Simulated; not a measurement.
Results of PBEsol (plane waves, PAW) for fcc Pb.

Run with plane-wave cutoff 520 eV, 20×20×20 k mesh, Fermi–Dirac smearing 0.05 eV, scalar-relativistic PAW data made under PBE.

The volume scan:

| V (Å³/atom) | E − E_lowest (meV/atom) | P (GPa) |
|---|---|---|
| 28.219 | 18.01 | 3.42 |
| 28.820 | 7.66 | 2.14 |
| 29.420 | 1.83 | 1.00 |
| 30.020 | 0.00 | 0.00 |
| 30.621 | 1.72 | -0.89 |
| 31.221 | 6.57 | -1.68 |
| 31.822 | 14.20 | -2.38 |

Question: Estimate the bulk modulus from the pressures at 29.420 and 30.621 Å³/atom, and compare it with a fit to all energies.

Answer: B = −V dP/dV. Between V = 29.420 and 30.621 Å³/atom, dP/dV = (-0.89 − (1.00))/(30.621 − 29.420) = -1.57 GPa per Å³/atom; at the midpoint 30.020 Å³/atom this gives B ≈ 47.2 GPa. The third-order Birch–Murnaghan fit gives V0 = 30.018 Å³/atom, B0 = 47.2 GPa, B′ = 5.1, which lies within 1 % of that estimate.

Measured, for comparison: bulk modulus 47 GPa (corrected for temperature and zero-point phonon effects; as tabulated in Levämäki et al. (2014), arXiv:1402.3671); equilibrium volume per atom 29.45 Å³/atom (low-temperature or extrapolated to 0 K; zero-point anharmonic expansion removed; as tabulated in Csonka et al. (2009), arXiv:0903.4037). Computed less measured: bulk modulus +0.4 %, equilibrium volume per atom +1.9 %.

Spin–orbit coupling is not included; it can shift volumes and moduli of such heavy elements.

The computed numbers hold no vibrational or temperature effects.
